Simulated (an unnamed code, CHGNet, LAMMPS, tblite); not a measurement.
Zinc-blende ZnTe, equilibrium lattice constant a

Reference value: 6.104 Å (measured, room temperature, not corrected to a static lattice, sources range from 6.089 to 6.104; as tabulated in Albrecht et al. (1997), arXiv:cond-mat/9706128).

| level (code) | value (Å) |
|---|---|
| Stillinger–Weber CdTeZnSeHgS0.sw (LAMMPS) | 6.101 |
| GFN2-xTB (tblite) | … |
| CHGNet 0.3.0 (CHGNet) | 6.192 |
| LDA (unnamed code) | … |
| PBE (unnamed code) | … |
| PBEsol+SOC (unnamed code) | 6.068 |
| PBE-D3(BJ) (unnamed code) | 6.084 |
| PBE-D4 (unnamed code) | 6.084 |
| rVV10 (unnamed code) | 6.194 |
| r²SCAN+SOC (unnamed code) | … |
| HSE06 (unnamed code) | 6.146 |
| PBE0 (unnamed code) | 6.139 |

Question: Some entries are withheld; supply them.

Answer: 
- GFN2-xTB (tblite), value (Å): 6.341
- LDA (unnamed code), value (Å): 5.995
- PBE (unnamed code), value (Å): 6.179
- r²SCAN+SOC (unnamed code), value (Å): 6.115

Differences against the reference: Stillinger–Weber CdTeZnSeHgS0.sw -0.05 %, GFN2-xTB +3.88 %, CHGNet 0.3.0 +1.44 %, LDA -1.79 %, PBE +1.23 %, PBEsol+SOC -0.59 %, PBE-D3(BJ) -0.33 %, PBE-D4 -0.33 %, rVV10 +1.47 %, r²SCAN+SOC +0.18 %, HSE06 +0.69 %, PBE0 +0.57 %.

Leaving aside Stillinger–Weber CdTeZnSeHgS0.sw, which can be fitted to such values or carry a doubt: The reference is not for a static lattice or low temperature, so close values are not ranked against it. Off by more than 1.25 % (a bound picked here): GFN2-xTB (+3.88 %), CHGNet 0.3.0 (+1.44 %), LDA (-1.79 %), rVV10 (+1.47 %).

The measured value isn't corrected to a static lattice, so vibrations enter the comparison. A static lattice is as a rule a little smaller than the measured one.  Stillinger–Weber CdTeZnSeHgS0.sw: the potential file covers more elements than this solid holds. GFN2-xTB: the method was fitted mainly to molecules. GFN2-xTB: the run uses a supercell at the zone centre in place of a k mesh. PBE-D4: the cell is the same as PBE-D3(BJ)'s to every digit, with a pressure of about 0.04 GPa left, so the equal values don't show that the two levels agree to the last digit. Cutoffs and k meshes differ between the levels. The unnamed code's density-functional and Hartree–Fock values are scalar-relativistic unless marked +SOC, with PAW data made under PBE.

Empirical potentials (Stillinger–Weber CdTeZnSeHgS0.sw) are fitted to chosen data, which need not cover the solid at hand: agreement can be built in, and what lay outside the fit can be far off. Machine-learned potentials (CHGNet 0.3.0) are trained on DFT data, which may include these solids.

Differences are worked out from the printed values.
